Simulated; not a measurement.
# LiS− (triplet): PBE, r2SCAN, PBE0, B3LYP, wB97X-V, wB97M-V over vertical spin and charge gaps, aug-cc-pVDZ

Aim: run LiS− (triplet) with these functionals over vertical spin and charge gaps, and hold them against the top wave-function level at the same points.

The runs use an electronic-structure code, Gaussian basis; aug-cc-pVDZ, all electrons in the functionals.

To be run: PBE, r2SCAN, PBE0, B3LYP, wB97X-V, wB97M-V, at charge -1, triplet; charge -1, singlet; charge -1, quintet; charge 0, doublet; charge 0, quartet (not every functional at every point).

35 further runs of the same task are left out: 13 for a known fault of the program, 9 that didn't finish, 13 set aside as unsound or not needed.

### Step 1. The system

The geometry is a PBE0/def2-TZVPD stationary point (not a proven minimum).

2 atoms, charge -1, spin multiplicity 3.

Atoms are counted from 1 here; the program's logs count them from 0.

Bond lengths: S1–Li2 2.269 Å.

No dispersion term is added; wB97X-V, wB97M-V hold VV10 nonlocal correlation. B3LYP takes the VWN-RPA correlation.

The geometry shown and the zero of energy belong to the point charge -1, triplet. The yardstick, UCCSDT(Q), and other wave-function levels (R restricted, U unrestricted, valence and pair active spaces) come from earlier runs.

### Step 2. PBE, charge -1, triplet

in.yaml reads:

```yaml
crystal:
  periodic: [false, false, false]
  atoms:
    - {symbol: S, position_ang: [0.000000, 0.000000, 0.000000]}
    - {symbol: Li, position_ang: [0.000000, 0.000000, 2.269100]}
basis:
  gaussian: {orbitals: aug-cc-pVDZ}
total_charge: -1
magnetization: {spin_polarized: true, initial_magnetization: 2}
hamiltonian: {xc: {name: PBE}}
output: {orbitals: {seedname: orbitals}}
```

Run with:

```sh
$ dft run in.yaml --threads 1 --pin off --events-out ev --progress --plain --max-ram 2393MiB
```

Standard output (excerpt; [...] marks lines left out):

```text
Functional definition: PBE
  name "PBE"
  cite "Perdew, Burke & Ernzerhof, Phys. Rev. Lett. 77, 3865 (1996) doi:10.1103/PhysRevLett.77.3865"
  parent pbe
[...]
504 factors; their error is unknown
[...]
mean field -11035.19274343 eV, -405.5358533987 hartree, gradient 3.0e-5 eV, S^2 2.002572; 17 other end points of the search recorded, 0 dependent functions left out
reference -11035.19282113 eV, -405.5358562540 hartree; 11, 9 occupied and 39, 41 virtual orbitals, 504 factors
Total energy: -11035.19282113 eV, -405.5358562540 hartree
```

Wall time 32 s (1 thread of Intel Xeon at 2.50GHz, shared host).

From the report: ⟨S²⟩ of the determinant 2.003 (pure triplet: 2.00).

### Step 3. PBE, charge -1, singlet

in.yaml: that of step 2 with these lines changed.

```diff
@@ -8,3 +8,3 @@
 total_charge: -1
-magnetization: {spin_polarized: true, initial_magnetization: 2}
+magnetization: {spin_polarized: true, initial_magnetization: 0}
 hamiltonian: {xc: {name: PBE}}
```

Launched as before.

Standard output (excerpt; [...] marks lines left out):

```text
Functional definition: PBE
  name "PBE"
  cite "Perdew, Burke & Ernzerhof, Phys. Rev. Lett. 77, 3865 (1996) doi:10.1103/PhysRevLett.77.3865"
  parent pbe
[...]
504 factors; their error is unknown
[...]
mean field -11035.80635506 eV, -405.5584032102 hartree, gradient 1.4e-6 eV, S^2 0.000459; 14 other end points of the search recorded, 0 dependent functions left out
reference -11035.80640382 eV, -405.5584050021 hartree; 10, 10 occupied and 40, 40 virtual orbitals, 504 factors
Total energy: -11035.80640382 eV, -405.5584050021 hartree
```

Wall time 73 s (1 thread of Intel Xeon at 2.50GHz, shared host).

From the report: ⟨S²⟩ of the determinant 0.000 (pure singlet: 0.00).

From charge -1, triplet: -0.614 eV.

### Step 4. PBE, charge -1, quintet

in.yaml: that of step 3 with these lines changed.

```diff
@@ -8,3 +8,3 @@
 total_charge: -1
-magnetization: {spin_polarized: true, initial_magnetization: 0}
+magnetization: {spin_polarized: true, initial_magnetization: 4}
 hamiltonian: {xc: {name: PBE}}
```

The command is unchanged.

Standard output (excerpt; [...] marks lines left out):

```text
Functional definition: PBE
  name "PBE"
  cite "Perdew, Burke & Ernzerhof, Phys. Rev. Lett. 77, 3865 (1996) doi:10.1103/PhysRevLett.77.3865"
  parent pbe
[...]
504 factors; their error is unknown
[...]
mean field -11031.23427605 eV, -405.3903824059 hartree, gradient 8.3e-6 eV, S^2 6.002832; 15 other end points of the search recorded, 0 dependent functions left out
reference -11031.23430980 eV, -405.3903836461 hartree; 12, 8 occupied and 38, 42 virtual orbitals, 504 factors
Total energy: -11031.23430980 eV, -405.3903836461 hartree
```

Wall time 43 s (1 thread of Intel Xeon at 2.50GHz, shared host).

From the report: ⟨S²⟩ of the determinant 6.003 (pure quintet: 6.00).

From charge -1, triplet: +3.959 eV.

### Step 5. PBE, charge 0, doublet

in.yaml: that of step 4 with these lines changed.

```diff
@@ -7,4 +7,3 @@
   gaussian: {orbitals: aug-cc-pVDZ}
-total_charge: -1
-magnetization: {spin_polarized: true, initial_magnetization: 4}
+magnetization: {spin_polarized: true, initial_magnetization: 1}
 hamiltonian: {xc: {name: PBE}}
```

Launched as before.

Standard output (excerpt; [...] marks lines left out):

```text
Functional definition: PBE
  name "PBE"
  cite "Perdew, Burke & Ernzerhof, Phys. Rev. Lett. 77, 3865 (1996) doi:10.1103/PhysRevLett.77.3865"
  parent pbe
[...]
504 factors; their error is unknown
[...]
mean field -11034.45106650 eV, -405.5085972742 hartree, gradient 9.9e-6 eV, S^2 0.753106; 7 other end points of the search recorded, 0 dependent functions left out
reference -11034.45112215 eV, -405.5085993193 hartree; 10, 9 occupied and 40, 41 virtual orbitals, 504 factors
Total energy: -11034.45112215 eV, -405.5085993193 hartree
```

It took 13 s on 1 thread of Intel Xeon at 2.50GHz, shared host.

From the report: ⟨S²⟩ of the determinant 0.753 (pure doublet: 0.75).

From charge -1, triplet: +0.742 eV.

### Step 6. PBE, charge 0, quartet

in.yaml: that of step 5 with these lines changed.

```diff
@@ -7,3 +7,3 @@
   gaussian: {orbitals: aug-cc-pVDZ}
-magnetization: {spin_polarized: true, initial_magnetization: 1}
+magnetization: {spin_polarized: true, initial_magnetization: 3}
 hamiltonian: {xc: {name: PBE}}
```

The command is unchanged.

Standard output (excerpt; [...] marks lines left out):

```text
Functional definition: PBE
  name "PBE"
  cite "Perdew, Burke & Ernzerhof, Phys. Rev. Lett. 77, 3865 (1996) doi:10.1103/PhysRevLett.77.3865"
  parent pbe
[...]
504 factors; their error is unknown
[...]
mean field -11031.23510665 eV, -405.3904129298 hartree, gradient 3.5e-6 eV, S^2 3.752867; 5 other end points of the search recorded, 0 dependent functions left out
reference -11031.23518149 eV, -405.3904156800 hartree; 11, 8 occupied and 39, 42 virtual orbitals, 504 factors
Total energy: -11031.23518149 eV, -405.3904156800 hartree
```

Run time: 12 s. Hardware: 1 thread of Intel Xeon at 2.50GHz, shared host.

From the report: ⟨S²⟩ of the determinant 3.753 (pure quartet: 3.75).

From charge -1, triplet: +3.958 eV.

### Step 7. r2SCAN, charge -1, triplet

in.yaml reads:

```yaml
crystal:
  periodic: [false, false, false]
  atoms:
    - {symbol: S, position_ang: [0.000000, 0.000000, 0.000000]}
    - {symbol: Li, position_ang: [0.000000, 0.000000, 2.269100]}
basis:
  gaussian: {orbitals: aug-cc-pVDZ}
total_charge: -1
magnetization: {spin_polarized: true, initial_magnetization: 2}
hamiltonian: {xc: {name: r2SCAN}}
output: {forces: true}
```

The command is unchanged.

Standard output (excerpt; [...] marks lines left out):

```text
Functional definition: r2SCAN
  name "r2SCAN"
  cite "Furness, Kaplan, Ning, Perdew & Sun, J. Phys. Chem. Lett. 11, 8208 (2020) doi:10.1021/acs.jpclett.0c02405"
  cite "Furness, Kaplan, Ning, Perdew & Sun, J. Phys. Chem. Lett. 11, 9248 (2020) doi:10.1021/acs.jpclett.0c03077"
  parent r2scan
[...]
504 factors; their error is unknown
[...]
mean field -11039.64515271 eV, -405.6994764217 hartree, gradient 2.2e-5 eV, S^2 2.005536; 15 other end points of the search recorded, 0 dependent functions left out
[...]
reference -11039.64539932 eV, -405.6994854845 hartree; 11, 9 occupied and 39, 41 virtual orbitals, 504 factors
Total energy: -11039.64539932 eV, -405.6994854845 hartree
Atom 0 at     0.000000     0.000000     0.000000 Å, force    -0.000000     0.000000    -0.135396 eV/Å
Atom 1 at     0.000000     0.000000     2.269100 Å, force     0.000000    -0.000000     0.135396 eV/Å
Dipole moment:     0.000000     0.000000    -1.779370 e Å
```

Wall time 54 s (1 thread of Intel Xeon at 2.50GHz, shared host).

From the report: ⟨S²⟩ of the determinant 2.006 (pure triplet: 2.00).

### Step 8. r2SCAN, charge -1, singlet

in.yaml: that of step 7 with these lines changed.

```diff
@@ -8,3 +8,3 @@
 total_charge: -1
-magnetization: {spin_polarized: true, initial_magnetization: 2}
+magnetization: {spin_polarized: true, initial_magnetization: 0}
 hamiltonian: {xc: {name: r2SCAN}}
```

Same command.

Standard output (excerpt; [...] marks lines left out):

```text
Functional definition: r2SCAN
  name "r2SCAN"
  cite "Furness, Kaplan, Ning, Perdew & Sun, J. Phys. Chem. Lett. 11, 8208 (2020) doi:10.1021/acs.jpclett.0c02405"
  cite "Furness, Kaplan, Ning, Perdew & Sun, J. Phys. Chem. Lett. 11, 9248 (2020) doi:10.1021/acs.jpclett.0c03077"
  parent r2scan
[...]
504 factors; their error is unknown
[...]
mean field -11040.16177586 eV, -405.7184619724 hartree, gradient 1.6e-7 eV, S^2 0.047461; 14 other end points of the search recorded, 0 dependent functions left out
[...]
reference -11040.16208973 eV, -405.7184735070 hartree; 10, 10 occupied and 40, 40 virtual orbitals, 504 factors
Total energy: -11040.16208973 eV, -405.7184735070 hartree
Atom 0 at     0.000000     0.000000     0.000000 Å, force     0.000000    -0.000000     1.038264 eV/Å
Atom 1 at     0.000000     0.000000     2.269100 Å, force    -0.000000     0.000000    -1.038264 eV/Å
Dipole moment:    -0.000001     0.000000     0.877463 e Å
```

Run time: 96 s. Hardware: 1 thread of Intel Xeon at 2.50GHz, shared host.

From the report: ⟨S²⟩ of the determinant 0.047 (pure singlet: 0.00).

From charge -1, triplet: -0.517 eV.

### Step 9. r2SCAN, charge -1, quintet

in.yaml: that of step 8 with these lines changed.

```diff
@@ -8,4 +8,3 @@
 total_charge: -1
-magnetization: {spin_polarized: true, initial_magnetization: 0}
+magnetization: {spin_polarized: true, initial_magnetization: 4}
 hamiltonian: {xc: {name: r2SCAN}}
-output: {forces: true}
```

Launched as before.

Standard output (excerpt; [...] marks lines left out):

```text
Functional definition: r2SCAN
  name "r2SCAN"
  cite "Furness, Kaplan, Ning, Perdew & Sun, J. Phys. Chem. Lett. 11, 8208 (2020) doi:10.1021/acs.jpclett.0c02405"
  cite "Furness, Kaplan, Ning, Perdew & Sun, J. Phys. Chem. Lett. 11, 9248 (2020) doi:10.1021/acs.jpclett.0c03077"
  parent r2scan
[...]
504 factors; their error is unknown
[...]
mean field -11035.58013240 eV, -405.5500896809 hartree, gradient 5.8e-6 eV, S^2 6.005906; 16 other end points of the search recorded, 0 dependent functions left out
reference -11035.58061150 eV, -405.5501072874 hartree; 12, 8 occupied and 38, 42 virtual orbitals, 504 factors
Total energy: -11035.58061150 eV, -405.5501072874 hartree
```

Wall time 75 s (1 thread of Intel Xeon at 2.50GHz, shared host).

From the report: ⟨S²⟩ of the determinant 6.006 (pure quintet: 6.00).

From charge -1, triplet: +4.065 eV.

### Step 10. r2SCAN, charge 0, doublet

in.yaml: that of step 9 with these lines changed.

```diff
@@ -7,4 +7,4 @@
   gaussian: {orbitals: aug-cc-pVDZ}
-total_charge: -1
-magnetization: {spin_polarized: true, initial_magnetization: 4}
+magnetization: {spin_polarized: true, initial_magnetization: 1}
 hamiltonian: {xc: {name: r2SCAN}}
+output: {forces: true}
```

The command is unchanged.

Standard output (excerpt; [...] marks lines left out):

```text
Functional definition: r2SCAN
  name "r2SCAN"
  cite "Furness, Kaplan, Ning, Perdew & Sun, J. Phys. Chem. Lett. 11, 8208 (2020) doi:10.1021/acs.jpclett.0c02405"
  cite "Furness, Kaplan, Ning, Perdew & Sun, J. Phys. Chem. Lett. 11, 9248 (2020) doi:10.1021/acs.jpclett.0c03077"
  parent r2scan
[...]
504 factors; their error is unknown
[...]
mean field -11038.97976240 eV, -405.6750237788 hartree, gradient 2.4e-6 eV, S^2 0.755772; 6 other end points of the search recorded, 0 dependent functions left out
[...]
reference -11038.97979874 eV, -405.6750251144 hartree; 10, 9 occupied and 40, 41 virtual orbitals, 504 factors
Total energy: -11038.97979874 eV, -405.6750251144 hartree
Atom 0 at     0.000000     0.000000     0.000000 Å, force     0.000000     0.000000     0.449651 eV/Å
Atom 1 at     0.000000     0.000000     2.269100 Å, force    -0.000000     0.000000    -0.449651 eV/Å
Dipole moment:    -0.000000     0.000000     1.551426 e Å
```

Wall time 23 s (1 thread of Intel Xeon at 2.50GHz, shared host).

From the report: ⟨S²⟩ of the determinant 0.756 (pure doublet: 0.75).

From charge -1, triplet: +0.666 eV.

### Step 11. r2SCAN, charge 0, quartet

in.yaml: that of step 10 with these lines changed.

```diff
@@ -7,4 +7,3 @@
   gaussian: {orbitals: aug-cc-pVDZ}
-magnetization: {spin_polarized: true, initial_magnetization: 1}
+magnetization: {spin_polarized: true, initial_magnetization: 3}
 hamiltonian: {xc: {name: r2SCAN}}
-output: {forces: true}
```

Same command.

Standard output (excerpt; [...] marks lines left out):

```text
Functional definition: r2SCAN
  name "r2SCAN"
  cite "Furness, Kaplan, Ning, Perdew & Sun, J. Phys. Chem. Lett. 11, 8208 (2020) doi:10.1021/acs.jpclett.0c02405"
  cite "Furness, Kaplan, Ning, Perdew & Sun, J. Phys. Chem. Lett. 11, 9248 (2020) doi:10.1021/acs.jpclett.0c03077"
  parent r2scan
[...]
504 factors; their error is unknown
[...]
mean field -11035.65086370 eV, -405.5526890082 hartree, gradient 1.5e-5 eV, S^2 3.755874; 4 other end points of the search recorded, 0 dependent functions left out
reference -11035.65091426 eV, -405.5526908664 hartree; 11, 8 occupied and 39, 42 virtual orbitals, 504 factors
Total energy: -11035.65091426 eV, -405.5526908664 hartree
```

It took 17 s on 1 thread of Intel Xeon at 2.50GHz, shared host.

From the report: ⟨S²⟩ of the determinant 3.756 (pure quartet: 3.75).

From charge -1, triplet: +3.994 eV.

### Step 12. PBE0, charge -1, triplet

in.yaml reads:

```yaml
crystal:
  periodic: [false, false, false]
  atoms:
    - {symbol: S, position_ang: [0.000000, 0.000000, 0.000000]}
    - {symbol: Li, position_ang: [0.000000, 0.000000, 2.269100]}
basis:
  gaussian: {orbitals: aug-cc-pVDZ}
total_charge: -1
magnetization: {spin_polarized: true, initial_magnetization: 2}
hamiltonian: {xc: {name: PBE0}}
output: {forces: true, orbitals: {seedname: orbitals}}
```

Same command.

Standard output (excerpt; [...] marks lines left out):

```text
Functional definition: PBE0
  name "PBE0"
  cite "Adamo & Barone, J. Chem. Phys. 110, 6158 (1999) doi:10.1063/1.478522"
  cite "Perdew, Burke & Ernzerhof, Phys. Rev. Lett. 77, 3865 (1996) doi:10.1103/PhysRevLett.77.3865"
  parent pbe
[...]
478 factors; integrals over basis functions are off by at most 6.2e-4 eV
[...]
mean field -11036.27052039 eV, -405.5754609713 hartree, gradient 1.3e-5 eV, S^2 2.003545; 14 other end points of the search recorded, 0 dependent functions left out
[...]
reference -11036.27057715 eV, -405.5754630573 hartree; 11, 9 occupied and 39, 41 virtual orbitals, 478 factors
Total energy: -11036.27057715 eV, -405.5754630573 hartree
Atom 0 at     0.000000     0.000000     0.000000 Å, force     0.000000    -0.000000    -0.076781 eV/Å
Atom 1 at     0.000000     0.000000     2.269100 Å, force    -0.000000     0.000000     0.076781 eV/Å
Dipole moment:     0.000000     0.000000    -1.751534 e Å
```

It took 28 s on 1 thread of Intel Xeon at 2.50GHz, shared host.

From the report: ⟨S²⟩ of the determinant 2.004 (pure triplet: 2.00).

(Part 1 of 3 ends here.)
